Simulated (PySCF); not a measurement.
**OCS (carbonyl sulfide): levels of theory compared**

We compute a comparison of 6 runs (HF/3-21G, B3LYP/def2-TZVP, CAM-B3LYP/def2-TZVP, M06-L/def2-TZVP, r2SCAN/def2-TZVP, SCS-MP2/def2-TZVP) of OCS (carbonyl sulfide). Input form: a Python script.

The results are computed with PySCF 2.14.0.

2 further runs of the same task are left out: 2 set aside as unsound or not needed. Runs told in other sessions of the task aren't counted.

**What is known from experiment.**

Microwave absorption spectroscopy gives ground-state bond lengths of $116 \pm 2$ pm for O–C and $156 \pm 3$ pm for C–S, quoted from earlier work [4]. These margins are unusually wide for microwave work on so small a molecule.

Laser-induced electron diffraction images the molecule within femtoseconds of ionization. For a cold beam of nearly pure ground-state OCS, a fit of scattering theory to the data gives $115 \pm 3$ pm for O–C and $155 \pm 4$ pm for C–S [4]. Both agree with the microwave values within the uncertainties. Freeing the O–S distance in the fit gives 270 pm, which the source takes as a linear molecule without sign of stretching [4].

Infrared spectroscopy of ices gives band positions for OCS in condensed surroundings. The C–O stretch lies at $2049\ \mathrm{cm^{-1}}$ in solid OCS on compact amorphous solid water at 10 K [2], and near $2040\ \mathrm{cm^{-1}}$ for OCS formed in irradiated CO:H$_2$S ice at 6 and 25 K [3]. In irradiated $^{13}$C$^{18}$O:CS$_2$ ice at 7 K, $^{18}$O$^{13}$CS is clearly identified at $1955\ \mathrm{cm^{-1}}$, whereas the $^{18}$OCS feature at $2009\ \mathrm{cm^{-1}}$ overlaps with C$_3$S$_2$ bands [3]. A band at $860\ \mathrm{cm^{-1}}$, seen when OCS and H atoms are codeposited on the water ice at 10 K, is assigned to the C–S stretch [2]. A harmonic calculation on the free molecule should place the C–O stretch higher, because anharmonicity lowers the fundamental by roughly $30\ \mathrm{cm^{-1}}$ and the ice lowers it further.

Infrared measurements in liquid argon give complexation enthalpies, from which energies for the isolated tetrel-bonded complexes are derived with large computed solvation, thermal and zero-point corrections: $-14.1 \pm 0.9$ kJ/mol with trimethylamine and $-13.6 \pm 1.2$ kJ/mol with dimethyl ether [1]. The difference lies within the uncertainties.

The experimental dipole moment, quoted from earlier work, is 0.715 D, described as pointing from O to S [1].

Sources

[1] "A Combined Experimental/Quantum-Chemical Study of Tetrel, Pnictogen, and Chalcogen Bonds of Linear Triatomic Molecules" (2021, doi:10.3390/molecules26226767)
[2] "Successive H-atom addition to solid OCS on compact amorphous solid water" (2021, arXiv:2109.02296)
[3] "Ice origins of OCS and chemistry of CS2-bearing ice mantles" (2024, arXiv:2410.07736)
[4] "Atomic-resolution imaging of carbonyl sulfide by laser-induced electron diffraction" (2019, arXiv:1905.03541)

This is context; the session makes no direct comparison.

### 1 Starting point

OCS: 3 atoms, total charge 0, spin state singlet. As SMILES, `O=C=S`. Geometry: relaxed at GFN2-xTB.

Bond lengths: O1–C2 1.154 Å, C2–S3 1.538 Å. Angles: O1–C2–S3 179.7°.

### 2 A single-point energy at HF/3-21G (run 1)

mol.xyz reads:

```xyz
3

O      0.917690     0.682680     0.579560
C      0.092740     0.066300     0.058350
S     -1.010430    -0.748980    -0.637910
```

input.py reads:

```python
from pyscf import gto

mol = gto.M(
    atom='mol.xyz',
    verbose=4,
    max_memory=1860,
    basis='3-21g',
    charge=0,
)

mf = mol.RHF()
mf.conv_tol = 1e-10
mf.kernel()
if not mf.converged:
    mf = mf.newton().run(mf.mo_coeff, mf.mo_occ)

energy = mf.e_tot
print('E(%s) = %.9f' % ('HF', energy))
```

On the command line:

```console
OMP_NUM_THREADS=1 python input.py
```

Log:

```text
PySCF version 2.14.0

[INPUT] num. atoms = 3
[INPUT] num. electrons = 30
[INPUT] charge = 0
[INPUT] spin (= nelec alpha-beta = 2S) = 0
[INPUT] symmetry False subgroup None
[INPUT] Mole.unit = angstrom
[INPUT] Symbol           X                Y                Z      unit          X                Y                Z       unit  Magmom
[INPUT]  1 O      0.917690000000   0.682680000000   0.579560000000 AA    1.734182767252   1.290078230718   1.095209672753 Bohr   0.0
[INPUT]  2 C      0.092740000000   0.066300000000   0.058350000000 AA    0.175253200792   0.125288842059   0.110265519368 Bohr   0.0
[INPUT]  3 S     -1.010430000000  -0.748980000000  -0.637910000000 AA   -1.909435968044  -1.415367072777  -1.205475192121 Bohr   0.0

nuclear repulsion = 80.187879661178
number of shells = 17
number of NR pGTOs = 57
number of NR cGTOs = 31
basis = 3-21g
ecp = {}

******** <class 'pyscf.scf.hf.RHF'> ********
method = RHF
initial guess = minao
damping factor = 0
level_shift factor = 0
DIIS = <class 'pyscf.scf.diis.CDIIS'>
diis_start_cycle = 1
diis_space = 8
diis_damp = 0
SCF conv_tol = 1e-10
SCF conv_tol_grad = None
SCF max_cycles = 50
direct_scf = True
direct_scf_tol = 1e-13
Set gradient conv threshold to 1e-05
Initial guess from minao.
init E= -507.981992455235
  HOMO = -0.343416525399526  LUMO = 0.0867889574261201  gap/eV = 11.70649
cycle= 1 E= -507.546267615173  delta_E= 0.436  |g|= 0.672  |ddm|= 2.18
  HOMO = -0.431659316653525  LUMO = 0.0573462807870674  gap/eV = 13.30652
cycle= 2 E= -507.604693093759  delta_E= -0.0584  |g|= 0.544  |ddm|= 1.18
  HOMO = -0.424437382397376  LUMO = 0.110565500918279  gap/eV = 14.55817
cycle= 3 E= -507.660326190655  delta_E= -0.0556  |g|= 0.0529  |ddm|= 0.331
  HOMO = -0.420512967867899  LUMO = 0.128038117249006  gap/eV = 14.92684
cycle= 4 E= -507.661025728472  delta_E= -0.0007  |g|= 0.0282  |ddm|= 0.0796
  HOMO = -0.417853964425173  LUMO = 0.126406521407371  gap/eV = 14.81008
cycle= 5 E= -507.661236603454  delta_E= -0.000211  |g|= 0.00404  |ddm|= 0.0562
  HOMO = -0.419161672359985  LUMO = 0.125238124194564  gap/eV = 14.81387
cycle= 6 E= -507.661247330261  delta_E= -1.07e-05  |g|= 0.00181  |ddm|= 0.0124
  HOMO = -0.418941212838523  LUMO = 0.125262742940378  gap/eV = 14.80854
cycle= 7 E= -507.66124901992  delta_E= -1.69e-06  |g|= 0.000327  |ddm|= 0.00574
  HOMO = -0.418918135296661  LUMO = 0.125322302691447  gap/eV = 14.80954
cycle= 8 E= -507.661249090706  delta_E= -7.08e-08  |g|= 5.17e-05  |ddm|= 0.0012
  HOMO = -0.418914833940023  LUMO = 0.125314316474752  gap/eV = 14.80923
cycle= 9 E= -507.661249091781  delta_E= -1.08e-09  |g|= 4.91e-06  |ddm|= 0.000149
  HOMO = -0.418915284176247  LUMO = 0.125315005407144  gap/eV = 14.80926
cycle= 10 E= -507.661249091792  delta_E= -1.06e-11  |g|= 1.13e-06  |ddm|= 1.14e-05
  HOMO = -0.418915187033354  LUMO = 0.125314914659591  gap/eV = 14.80926
Extra cycle  E= -507.661249091792  delta_E= -1.14e-13  |g|= 4.8e-07  |ddm|= 2.22e-06
converged SCF energy = -507.661249091792
E(HF) = -507.661249092
```

Run time: 0.91 s. Hardware: 1 thread of Arm Neoverse V1, shared host; peak memory 0.12 GiB.

### 3 A single-point energy at B3LYP/def2-TZVP (run 2)

run.py reads:

```python
from pyscf import gto, dft

system = gto.Mole()
system.atom = '''
O      0.917690     0.682680     0.579560
C      0.092740     0.066300     0.058350
S     -1.010430    -0.748980    -0.637910
'''
system.charge = 0
system.verbose = 4
system.max_memory = 1860
system.basis = 'def2-tzvp'
system.build()

mf = dft.RKS(system, xc='b3lyp')
mf.conv_tol = 1e-10
mf.grids.level = 5
mf.kernel()
if not mf.converged:
    mf = mf.newton().run(mf.mo_coeff, mf.mo_occ)

energy = mf.e_tot
print('Final energy', energy)
```

On the command line:

```console
OMP_NUM_THREADS=1 python run.py
```

Log:

```text
PySCF version 2.14.0

[INPUT] num. atoms = 3
[INPUT] num. electrons = 30
[INPUT] charge = 0
[INPUT] spin (= nelec alpha-beta = 2S) = 0
[INPUT] symmetry False subgroup None
[INPUT] Mole.unit = angstrom
[INPUT] Symbol           X                Y                Z      unit          X                Y                Z       unit  Magmom
[INPUT]  1 O      0.917690000000   0.682680000000   0.579560000000 AA    1.734182767252   1.290078230718   1.095209672753 Bohr   0.0
[INPUT]  2 C      0.092740000000   0.066300000000   0.058350000000 AA    0.175253200792   0.125288842059   0.110265519368 Bohr   0.0
[INPUT]  3 S     -1.010430000000  -0.748980000000  -0.637910000000 AA   -1.909435968044  -1.415367072777  -1.205475192121 Bohr   0.0

[... 60 lines left out ...]
converged SCF energy = -511.618927253872
Final energy -511.61892725387185
```

Wall time 11 s (1 thread of Arm Neoverse V1, shared host); peak memory 0.48 GiB.

Run 3 isn't shown in full; the table further down has it.

### 4 A single-point energy at M06-L/def2-TZVP (run 4)

calc.py reads:

```python
from pyscf import gto, dft

mol = gto.Mole()
mol.atom = 'O 0.917690 0.682680 0.579560; C 0.092740 0.066300 0.058350; S -1.010430 -0.748980 -0.637910'
mol.basis = 'def2-tzvp'
mol.spin = 0
mol.max_memory = 1860
mol.verbose = 4
mol.charge = 0
mol.build()

mf = dft.RKS(mol)
mf.xc = 'm06-l'
mf.conv_tol = 1e-10
mf.grids.level = 5
mf.kernel()
if not mf.converged:
    mf = mf.newton().run(mf.mo_coeff, mf.mo_occ)

e_final = mf.e_tot
print(f'total energy: {e_final:.8f} hartree')
```

On the command line:

```console
OMP_NUM_THREADS=1 python calc.py
```

Log:

```text
PySCF version 2.14.0

[INPUT] num. atoms = 3
[INPUT] num. electrons = 30
[INPUT] charge = 0
[INPUT] spin (= nelec alpha-beta = 2S) = 0
[INPUT] symmetry False subgroup None
[INPUT] Mole.unit = angstrom
[INPUT] Symbol           X                Y                Z      unit          X                Y                Z       unit  Magmom
[INPUT]  1 O      0.917690000000   0.682680000000   0.579560000000 AA    1.734182767252   1.290078230718   1.095209672753 Bohr   0.0
[INPUT]  2 C      0.092740000000   0.066300000000   0.058350000000 AA    0.175253200792   0.125288842059   0.110265519368 Bohr   0.0
[INPUT]  3 S     -1.010430000000  -0.748980000000  -0.637910000000 AA   -1.909435968044  -1.415367072777  -1.205475192121 Bohr   0.0

[... 60 lines left out ...]
converged SCF energy = -511.590182591721
total energy: -511.59018259 hartree
```

It took 21 s on 1 thread of Arm Neoverse V1, shared host; peak memory 0.52 GiB.

Run 5 isn't shown in full; the table further down has it.

### 5 A single-point energy at SCS-MP2/def2-TZVP (run 6)

input.py reads:

```python
from pyscf import gto, scf, mp

molecule = gto.M(
    atom='''
O        0.917690       0.682680       0.579560
C        0.092740       0.066300       0.058350
S       -1.010430      -0.748980      -0.637910
''',
    max_memory=1860,
    verbose=4,
    basis='def2-tzvp',
)

calc0 = scf.RHF(molecule)
calc0.conv_tol = 1e-10
calc0.kernel()
if not calc0.converged:
    calc0 = calc0.newton().run(calc0.mo_coeff, calc0.mo_occ)

pt = mp.MP2(calc0, frozen=7).run()
energy = calc0.e_tot + 1.2 * pt.e_corr_os + pt.e_corr_ss / 3
print(f'total energy: {energy:.8f} hartree')
```

On the command line:

```console
OMP_NUM_THREADS=1 python input.py
```

Log:

```text
PySCF version 2.14.0

[INPUT] num. atoms = 3
[INPUT] num. electrons = 30
[INPUT] charge = 0
[INPUT] spin (= nelec alpha-beta = 2S) = 0
[INPUT] symmetry False subgroup None
[INPUT] Mole.unit = angstrom
[INPUT] Symbol           X                Y                Z      unit          X                Y                Z       unit  Magmom
[INPUT]  1 O      0.917690000000   0.682680000000   0.579560000000 AA    1.734182767252   1.290078230718   1.095209672753 Bohr   0.0
[INPUT]  2 C      0.092740000000   0.066300000000   0.058350000000 AA    0.175253200792   0.125288842059   0.110265519368 Bohr   0.0
[INPUT]  3 S     -1.010430000000  -0.748980000000  -0.637910000000 AA   -1.909435968044  -1.415367072777  -1.205475192121 Bohr   0.0

[... 48 lines left out ...]
converged SCF energy = -510.339707726048
[... 1 line left out ...]
******** <class 'pyscf.mp.mp2.RMP2'> ********
nocc = 8, nmo = 92
frozen orbitals 7
E(RMP2) = -510.880530978027  E_corr = -0.540823251979234
E(SCS-RMP2) = -510.864204660664  E_corr = -0.524496934616468
E_corr(same-spin) = -0.143643424336861
E_corr(oppo-spin) = -0.397179827642373
total energy: -510.86420466 hartree
```

Run time: 2.6 s. Hardware: 1 thread of Arm Neoverse V1, shared host; peak memory 0.23 GiB.

### 6 The series

```
run                level  integration grid  frozen core orbitals  energy (Eh)  dipole moment (D) of the reference  HOMO energy (eV)  LUMO energy (eV)  wall time
  1             HF/3-21G                 –                     –  -507.661249                                0.04            -11.40              3.41     0.91 s
  2      B3LYP/def2-TZVP                 5                     –  -511.618927                                0.85             -8.45             -1.02       11 s
  3  CAM-B3LYP/def2-TZVP                 5                     –  -511.566027                                0.83             -9.98              0.38       17 s
  4      M06-L/def2-TZVP                 5                     –  -511.590183                                0.70             -7.66             -1.41       21 s
  5     r2SCAN/def2-TZVP                 5                     –  -511.520827                                0.77             -7.77             -1.56       21 s
  6    SCS-MP2/def2-TZVP                 –                     7  -510.864205                                0.86            -11.49              3.15      2.6 s
```

### 7 Results

| quantity | value |
| --- | --- |
| run 6: total energy | -510.86420 Eh |
| run 6: dipole moment (Hartree–Fock density) | 0.86 D |
| run 6: HOMO energy (Hartree–Fock orbitals) | -11.49 eV |
| run 6: LUMO energy (Hartree–Fock orbitals) | 3.15 eV |
| run 6: HOMO–LUMO gap (Hartree–Fock orbitals) | 14.64 eV |
| run 6: correlation energy (7 core orbitals frozen) | -524.5 mEh |

Over runs 1, 2, 3, 4, 5 the dipole moment (its size) runs from 0.04 D (HF/3-21G) to 0.85 D (B3LYP/def2-TZVP). The two ends differ in method and basis. Over runs 1, 2, 3, 4, 5 the HOMO–LUMO gap runs from 6.22 eV (r2SCAN/def2-TZVP) to 14.81 eV (HF/3-21G). Totals of different functionals can't be ranked against each other. All runs together took 73 s, the longest 21 s.
